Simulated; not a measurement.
With plane-wave PAW PBE, TbN in the rock salt structure (Fm-3m) relaxes to a = 4.900 Å. Tb has 6 nearest neighbours from 2.45 Å (octahedral); N has 6 nearest neighbours from 2.45 Å (octahedral).

Electronic character: metallic (no gap). The magnetic state found is ferromagnetic. The net moment is 3.03 μB per atom.

Measured, for comparison: a (Å) 4.922 [temperature not stated; as given in F. Natali, B.J. Ruck, N.O.V. Plank et al., Progress in Materials Science (2013), arXiv:1208.2410] against 4.900. The calculation is for a static lattice.

The workflow started from a Materials Project entry (that database holds measured and hypothetical structures alike); the Crystallography Open Database files this formula in space group No. 225, but the cells were not matched. Whether it is the stable phase at ambient conditions was not checked. Symmetry was held in the PBE relaxation; whether a distortion lowers the energy is not shown. The final state is ferromagnetic, chosen from 3 collinear starts compared on coarse meshes (ties went to the first, and starts can fall back to one state), not a proven ground state. The 4f shell is in the valence, and the state reached may lie above the lowest one. No Hubbard U is applied. Scalar-relativistic: spin–orbit coupling is off unless named, which matters more the heavier the elements.

Potentials: the later of the program's two PAW sets.
